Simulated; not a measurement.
# N2 (triplet): one geometry, many settings at distance N1–N2 = 2.291 Å

What do other methods and options give for N2 (triplet) at this geometry, and how long do they take?

Program: an electronic-structure code, Gaussian basis. Level of theory: the settings change from run to run. These are calculated values, not measurements.

36 further runs of the same task are left out: 4 for a known fault of the program, 23 that didn't finish, 9 set aside as unsound or not needed. Runs told in other sessions of the task aren't counted.

**1. What is computed**

The geometry derives from a PBE0/def2-TZVP stationary point (not a proven minimum). One bond is set to the value named and the two fragments are kept rigid.

2 atoms, charge 0, spin multiplicity 3.

Atoms are counted from 1 here; the program's logs count them from 0.

No contacts short enough for the rule that draws bonds.

**2. CCSD(T) on UHF/6-31G**

Input file in.yaml:

```yaml
crystal:
  periodic: [false, false, false]
  atoms:
    - {symbol: N, position_ang: [0.000000, 0.000000, 0.000000]}
    - {symbol: N, position_ang: [0.000000, 0.000000, 2.291000]}
basis:
  gaussian: {orbitals: 6-31G}
magnetization: {spin_polarized: true, initial_magnetization: 2}
correlation: {method: ccsd_t, electrons: outside_noble_gas}
accuracy: high
```

On the command line:

```sh
$ dft run in.yaml --threads 1 --pin off --events-out ev --progress --plain --max-ram 2393MiB
```

The log of the run, cut to the lines that bear on the results:

```text
Functional definition: HF
  name "HF"
  cite "Fock, Z. Phys. 61, 126 (1930) doi:10.1007/BF01340294"
  parent pbe
[...]
415 factors; integrals over basis functions are off by at most 2.7e-9 eV
[...]
mean field -2957.64197441 eV, -108.6913377979 hartree, gradient 1.3e-8 eV, S^2 3.910322; 27 other end points of the search recorded, 0 dependent functions left out
determinant -2957.64197441 eV, -108.6913377979 hartree, with singles and doubles -2960.83566294 eV, -108.8087036867 hartree
determinant -2957.19137416 eV, -108.6747785442 hartree, with singles and doubles -2958.33733060 eV, -108.7168916664 hartree
determinant -2955.83826295 eV, -108.6250526244 hartree, with singles and doubles -2958.50930888 eV, -108.7232117516 hartree
determinant -2955.81305950 eV, -108.6241264146 hartree, with singles and doubles -2959.94182787 eV, -108.7758558538 hartree
determinant -2955.76253727 eV, -108.6222697569 hartree, with singles and doubles -2958.56043329 eV, -108.7250905392 hartree
determinant -2955.63653984 eV, -108.6176394366 hartree, with singles and doubles -2959.53916432 eV, -108.7610582412 hartree
determinant -2955.28968387 eV, -108.6048927149 hartree, with singles and doubles -2957.95422925 eV, -108.7028129515 hartree
determinant -2955.26384651 eV, -108.6039432094 hartree, with singles and doubles -2956.43838385 eV, -108.6471066607 hartree
determinant -2955.20807405 eV, -108.6018936092 hartree, with singles and doubles -2956.05941389 eV, -108.6331797713 hartree
[...]
determinant -2955.26384651 eV, -108.6039432094 hartree, with no singles and doubles
determinant -2955.20807405 eV, -108.6018936092 hartree, with singles and doubles -2955.35298678 eV, -108.6072190541 hartree
determinant -2955.11416615 eV, -108.5984425578 hartree, with no singles and doubles
determinant -2955.01906488 eV, -108.5949476506 hartree, with singles and doubles -2955.34655288 eV, -108.6069826126 hartree
determinant -2951.29543170 eV, -108.4581066552 hartree, with singles and doubles -2954.98036507 eV, -108.5935254587 hartree
determinant -2948.12405646 eV, -108.3415607648 hartree, with singles and doubles -2957.84882612 eV, -108.6989394581 hartree
determinant -2954.18328200 eV, -108.5642331962 hartree, with singles and doubles -2959.34439700 eV, -108.7539006742 hartree
determinant -2949.07711814 eV, -108.3765851355 hartree, with singles and doubles -2957.86627366 eV, -108.6995806434 hartree
2 core orbitals not correlated: weight in the atoms' cores, before any rotation towards them, 1.000 or more for the frozen orbitals, at most 0.000 for the correlated occupied ones
reference -2957.64197441 eV, -108.6913377979 hartree; 6, 4 occupied and 10, 12 virtual orbitals, 415 factors
second order -1.67748984 eV of doubles, -0.00000000 eV of singles
cycle   1  -2.03935791 eV  change   -3.6e-1 eV  update   5.6e-2
[...]
cycle  84  -3.73579682 eV  change   4.3e-10 eV  update  7.0e-11
perturbative correction -1.12901712 eV, -0.0414906138 hartree
WARN: the results are in doubt because among natural orbitals the method converges to other amplitudes
Total energy: -2962.50678835 eV, -108.8701164125 hartree
In doubt: among natural orbitals the method converges to other amplitudes
```

It took 9.5 s on 1 thread of Arm Neoverse V1, shared host.

From the report: ⟨S²⟩ of the determinant 3.910 (pure triplet: 2.00); correlation -4.8648 eV; T1 0.063; largest double amplitude 0.80. The determinant of CCSD(T) (⟨S²⟩ 3.91) is far from a pure spin state, so its energy mixes those of several spin states; high orders of coupled cluster remove much of that, low ones don't. The program marks this result as in doubt; its last lines say why.

**3. CCSDT on UHF/6-31G**

Input file in.yaml:

```yaml
crystal:
  periodic: [false, false, false]
  atoms:
    - {symbol: N, position_ang: [0.000000, 0.000000, 0.000000]}
    - {symbol: N, position_ang: [0.000000, 0.000000, 2.291000]}
basis:
  gaussian: {orbitals: 6-31G, fitting: {mean_field: def2-universal-jkfit}}
magnetization: {spin_polarized: true, initial_magnetization: 2}
correlation: {method: ccsdt, electrons: outside_noble_gas}
```

Launched as before.

The log of the run, cut to the lines that bear on the results:

```text
Functional definition: HF
  name "HF"
  cite "Fock, Z. Phys. 61, 126 (1930) doi:10.1007/BF01340294"
  parent pbe
[...]
154 factors; integrals over basis functions are off by at most 3.4e-3 eV
[...]
mean field -2957.64050655 eV, -108.6912838550 hartree, gradient 8.9e-7 eV, S^2 3.910303; 24 other end points of the search recorded, 0 dependent functions left out
determinant -2957.64050655 eV, -108.6912838550 hartree, with singles and doubles -2960.83435453 eV, -108.8086556035 hartree
determinant -2957.18986437 eV, -108.6747230602 hartree, with singles and doubles -2958.33567119 eV, -108.7168306841 hartree
determinant -2955.83673154 eV, -108.6249963460 hartree, with singles and doubles -2958.50779105 eV, -108.7231559725 hartree
determinant -2955.81129158 eV, -108.6240614448 hartree, with singles and doubles -2959.94003319 eV, -108.7757899004 hartree
[...]
determinant -2951.29352640 eV, -108.4580366365 hartree, with no singles and doubles
determinant -2948.12212039 eV, -108.3414896153 hartree, with singles and doubles -2957.84756693 eV, -108.6988931836 hartree
determinant -2954.18205407 eV, -108.5641880704 hartree, with singles and doubles -2959.34318998 eV, -108.7538563170 hartree
2 core orbitals not correlated: weight in the atoms' cores, before any rotation towards them, 1.000 or more for the frozen orbitals, at most 0.000 for the correlated occupied ones
reference -2957.64050655 eV, -108.6912838550 hartree; 6, 4 occupied and 10, 12 virtual orbitals, 154 factors
second order -1.67756800 eV of doubles, -0.00000000 eV of singles
cycle   1  -2.03944124 eV  change   -3.6e-1 eV  update   5.7e-2
[...]
cycle  20  -3.79792543 eV  change   -4.9e-7 eV  update   2.9e-7
WARN: the results are in doubt because among natural orbitals full CI differs from the method by -0.257 eV
Total energy: -2961.43843198 eV, -108.8308550403 hartree
In doubt: among natural orbitals full CI differs from the method by -0.257 eV
```

It took 9 s on 1 thread of Arm Neoverse V1, shared host.

From the report: ⟨S²⟩ of the determinant 3.910 (pure triplet: 2.00); correlation -3.7979 eV; T1 0.008; largest double amplitude 0.87. The determinant of CCSDT (⟨S²⟩ 3.91) is far from a pure spin state, so its energy mixes those of several spin states; high orders of coupled cluster remove much of that, low ones don't. Mind the lines of doubt at the end of the log.

**4. CCSD/6-31++G****

Input file in.yaml:

```yaml
crystal:
  periodic: [false, false, false]
  atoms:
    - {symbol: N, position_ang: [0.000000, 0.000000, 0.000000]}
    - {symbol: N, position_ang: [0.000000, 0.000000, 2.291000]}
basis:
  gaussian: {orbitals: "6-31++G**"}
magnetization: {spin_polarized: false, initial_magnetization: 2}
hamiltonian: {xc: {name: B3LYP}}
correlation: {method: ccsd, electrons: outside_noble_gas}
scf: {omitted_lower_state_checks: [cluster_reference]}
```

Launched as before.

The log of the run, cut to the lines that bear on the results:

```text
Functional definition: B3LYP
  name "B3LYP"
  cite "Stephens, Devlin, Chabalowski & Frisch, J. Phys. Chem. 98, 11623 (1994) doi:10.1021/j100096a001"
  cite "Becke, Phys. Rev. A 38, 3098 (1988) doi:10.1103/PhysRevA.38.3098"
  cite "Lee, Yang & Parr, Phys. Rev. B 37, 785 (1988) doi:10.1103/PhysRevB.37.785"
  cite "Vosko, Wilk & Nusair, Can. J. Phys. 58, 1200 (1980) doi:10.1139/p80-159"
[...]
346 factors; integrals over basis functions are off by at most 2.9e-4 eV
[...]
mean field -2967.82286580 eV, -109.0654786556 hartree, gradient 5.4e-6 eV, S^2 2.000000; 10 other end points of the search recorded, 0 dependent functions left out
2 core orbitals not correlated: weight in the atoms' cores, before any rotation towards them, 1.000 or more for the frozen orbitals, at most 0.000 for the correlated occupied ones
reference -2948.87571742 eV, -108.3691837954 hartree; 6, 4 occupied and 30, 32 virtual orbitals, 346 factors
second order -16.22723470 eV of doubles, -0.60592397 eV of singles
cycle   1  -10.66545450 eV  change   -5.2e-1 eV  update   1.1e-1
[...]
cycle  35  -15.66407425 eV  change    4.9e-6 eV  update   2.1e-7
WARN: the results are in doubt because among natural orbitals the method converges to other amplitudes
Total energy: -2964.53979167 eV, -108.9448279067 hartree
In doubt: among natural orbitals the method converges to other amplitudes
Checks for a lower state left out: cluster_reference
```

Wall time 3.1 s (1 thread of Arm Neoverse V1, shared host).

From the report: correlation -15.6641 eV; T1 0.030; largest double amplitude 1.00. The orbitals are Kohn-Sham ones, so correlation energy and T1 don't compare with those on Hartree-Fock orbitals. Mind the lines of doubt at the end of the log.

**5. CCSD(T) on UHF/6-31G***

Input file in.yaml:

```yaml
crystal:
  periodic: [false, false, false]
  atoms:
    - {symbol: N, position_ang: [0.000000, 0.000000, 0.000000]}
    - {symbol: N, position_ang: [0.000000, 0.000000, 2.291000]}
basis:
  gaussian: {orbitals: "6-31G*", point_charges: [{charge: -0.50, position_ang: [3.670, -0.887, -0.037]}]}
magnetization: {spin_polarized: true, initial_magnetization: 2}
correlation: {method: ccsd_t, electrons: outside_noble_gas, diis_vectors: 2}
scf: {lower_state_search: full}
```

Launched as before.

The log of the run, cut to the lines that bear on the results:

```text
Functional definition: HF
  name "HF"
  cite "Fock, Z. Phys. 61, 126 (1930) doi:10.1007/BF01340294"
  parent pbe
[...]
272 factors; integrals over basis functions are off by at most 3.6e-4 eV
[...]
mean field -2958.00259798 eV, -108.7045904695 hartree, gradient 1.6e-10 eV, S^2 3.922040; 41 other end points of the search recorded, 0 dependent functions left out
determinant -2958.00259798 eV, -108.7045904695 hartree, with singles and doubles -2963.46953037 eV, -108.9054965295 hartree
determinant -2958.00052209 eV, -108.7045141821 hartree, with singles and doubles -2963.46663737 eV, -108.9053902137 hartree
determinant -2958.00030057 eV, -108.7045060414 hartree, with singles and doubles -2963.46932634 eV, -108.9054890312 hartree
determinant -2957.99989740 eV, -108.7044912249 hartree, with singles and doubles -2963.46675809 eV, -108.9053946500 hartree
[...]
determinant -2948.31457033 eV, -108.3485620201 hartree, with singles and doubles -2960.08009979 eV, -108.7809372528 hartree
determinant -2954.62690977 eV, -108.5805362158 hartree, with singles and doubles -2962.56121191 eV, -108.8721164416 hartree
2 core orbitals not correlated: weight in the atoms' cores, before any rotation towards them, 1.000 or more for the frozen orbitals, at most 0.000 for the correlated occupied ones
reference -2958.00259798 eV, -108.7045904695 hartree; 6, 4 occupied and 22, 24 virtual orbitals, 272 factors
second order -3.89977338 eV of doubles, -0.00000000 eV of singles
cycle   1  -5.57057105 eV  change    2.3e-6 eV  update   2.6e-6
[...]
cycle   5  -5.57055304 eV  change    3.0e-6 eV  update   7.1e-7
perturbative correction -0.55217075 eV, -0.0202919006 hartree
WARN: the results are in doubt because among natural orbitals the method converges to other amplitudes
Total energy: -2964.12532177 eV, -108.9295964186 hartree
In doubt: among natural orbitals the method converges to other amplitudes
```

It took 16 s on 1 thread of Arm Neoverse V1, shared host.

From the report: ⟨S²⟩ of the determinant 3.922 (pure triplet: 2.00); correlation -6.1227 eV; T1 0.021; largest double amplitude 0.39. The determinant of CCSD(T) (⟨S²⟩ 3.92) is far from a pure spin state, so its energy mixes those of several spin states; high orders of coupled cluster remove much of that, low ones don't. Mind the lines of doubt at the end of the log.

(Part 1 of 2 ends here.)
